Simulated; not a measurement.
**Question.** FeSi in space group P2_13 (No. 198; Fe on 4a, Si on 4a) is relaxed with PBE in a plane-wave PAW code. What lattice parameters of the conventional cell result?

**Answer.** a = 4.448 Å.

**Question.** Give the free coordinates with the occupied sites.

**Answer.** In one choice of origin and axes:

| atom | site | symmetry | x | y | z |
|---|---|---|---|---|---|
| Fe | 4a | .3. | 0.1360 | 0.1360 | 0.1360 |
| Si | 4a | .3. | 0.8407 | 0.8407 | 0.8407 |

**Question.** Is it a metal or does it have a gap at this level?

**Answer.** A gap of 0.15 eV, indirect.

Measured, for comparison: gap (eV) 0.05 [indirect, transport; temperature not stated; as given in Jan M Tomczak, Journal of Physics Condensed Matter (2018), arXiv:1802.07220] against 0.15; HSE06 1.47. The calculation is for a static lattice.

Symmetry was held in the PBE relaxation. The workflow began spin-polarised and lost its moments.

Potentials: the later of the program's two PAW sets.
